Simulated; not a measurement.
# C2H2F4: geometry at several levels

Wanted for C2H2F4: geometry at several levels.

Computed with an electronic-structure code (the levels named in each step, unless a step's input says otherwise).

**1. Starting point**

Bond lengths: F1–C2 1.358 Å, C2–C3 1.530 Å, C3–F4 1.342 Å, C3–F5 1.334 Å, C3–F6 1.332 Å, C2–H7 1.095 Å, C2–H8 1.095 Å. Angles: F1–C2–C3 110.0°, F1–C2–H7 108.2°, F1–C2–H8 108.6°, C3–C2–H7 109.3°, C3–C2–H8 109.2°, H7–C2–H8 111.5°, C2–C3–F4 109.6°, C2–C3–F5 112.6°, C2–C3–F6 112.7°, F4–C3–F5 107.1°, F4–C3–F6 107.1°, F5–C3–F6 107.6°.

Structure file:

```xyz
8

F     1.8627    0.0785   -0.6898
C     1.1253   -0.3525    0.3660
C    -0.3522   -0.0213    0.1438
F    -1.0730   -0.4555    1.1897
F    -0.8499   -0.6084   -0.9458
F    -0.5733    1.2874    0.0314
H     1.2439   -1.4382    0.4467
H     1.4767    0.1569    1.2689
```

**2. A rough first relaxation, PBE-D4/def2-SVP**

Input file input.yaml:

```yaml
crystal:
  periodic: [false, false, false]
  atoms:
    - { symbol: F, position_ang: [1.86273, 0.07854, -0.68982] }
    - { symbol: C, position_ang: [1.12527, -0.35252, 0.36602] }
    - { symbol: C, position_ang: [-0.35216, -0.02132, 0.1438] }
    - { symbol: F, position_ang: [-1.07296, -0.45545, 1.18966] }
    - { symbol: F, position_ang: [-0.84989, -0.60843, -0.94576] }
    - { symbol: F, position_ang: [-0.5733, 1.28736, 0.03142] }
    - { symbol: H, position_ang: [1.24393, -1.43818, 0.44673] }
    - { symbol: H, position_ang: [1.47665, 0.15694, 1.26893] }
basis:
  gaussian: { orbitals: def2-SVP }
hamiltonian:
  xc: pbe
  dispersion: d4
relax:
  f_tol: 0.03
  max_steps: 200
```

Launch:

```sh
> dft run input.yaml --threads 4 --pin off --max-ram 10240MiB --backend cpu --events-out ev --progress --plain --runs-dir out
```

The runs that follow: Relaxation, r2SCAN-D4/def2-TZVPP; Relaxation, B3LYP-D4/def2-TZVPP.

What does the calculation give? Wanted: F1–C2 at B3LYP-D4/def2-TZVPP; C2–C3 at B3LYP-D4/def2-TZVPP; C3–F4 at B3LYP-D4/def2-TZVPP.

The runs gave:

| quantity | value |
| --- | --- |
| F1–C2 at B3LYP-D4/def2-TZVPP | 1.376 Å |
| C2–C3 at B3LYP-D4/def2-TZVPP | 1.519 Å |
| C3–F4 at B3LYP-D4/def2-TZVPP | 1.349 Å |

**Reading.** The F1–C2 distance agrees within 0.002 Å over the levels. Against the measured dipole moment of C2H2F4, 2.058 D (NIST CCCBDB Release 22 (SRD 101), experimental dipoles), the calculated 2.03 D is off by -1.2 %. That is B3LYP-D4/def2-TZVPP.

**Sources of the measured values.**

From NIST CCCBDB Release 22 (SRD 101), experimental dipoles, for the gas of C2H2F4: dipole moment 2.058 D.

Time and hardware: 3 timed runs behind this (inputs of 8 atoms) took 7.5 to 43 s of wall time each, on 4 threads of Intel Xeon at 2.5 GHz (Skylake/Cascade Lake). Among them: r2SCAN-D4/def2-TZVPP relaxation, 41 s; B3LYP-D4/def2-TZVPP relaxation, 43 s. The times give a sense of scale, and aren't a controlled comparison. The hosts were shared, and the program was a development build.
